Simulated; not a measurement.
According to plane-wave PAW LDA, BN in the zinc blende structure (F-43m) relaxes to a = 3.581 Å. N has 4 nearest neighbours from 1.55 Å (tetrahedral); B has 4 nearest neighbours from 1.55 Å (tetrahedral). Its formation energy from the elements is -1.53 eV/atom, with no fitted shifts.

The Kohn–Sham gap is 4.39 eV (indirect). The valence maximum lies at Γ and the conduction minimum at X (3 equivalent valleys). Electrons at the band edge weigh 0.30, 0.30, 0.90 mₑ (principal values).

An equation-of-state fit gives a bulk modulus of 4020 kbar. The relaxed-ion elastic constants in GPa are C11 = 824, C12 = 191, C44 = 475. The elastic constants imply a Debye temperature near 1930 K. Perturbation theory gives ε∞ = 4.57. Letting the ions move raises it to ε0 = 6.74. Born charges are N -1.88, B +1.88 e. The phonon dispersion is stable (no imaginary branch). Without the LO–TO term the highest mode at Γ lies at 1068 cm^-1.

Measured, for comparison: gap (eV) 6.20 [room temperature; 300 K; as given in arXiv:1206.3780] against 4.39; a (Å) 3.593 [static lattice; 0 K; as given in Tamar Goldzak, Xiao Wang, Hong-Zhou Ye et al., The Journal of Chemical Physics (2022), arXiv:2208.04865] against 3.581; B₀ (GPa) 410 [static lattice; 0 K; as given in Daniel Mejia-Rodriguez, S. B. Trickey, Physical review. B. (2018), arXiv:1807.09216] against 402. The calculation is for a static lattice.

Symmetry was held in the LDA relaxation. The references are the lowest solids computed at this level, not always the standard phases (solids in place of the gases).

Potentials: the later of the program's two PAW sets.
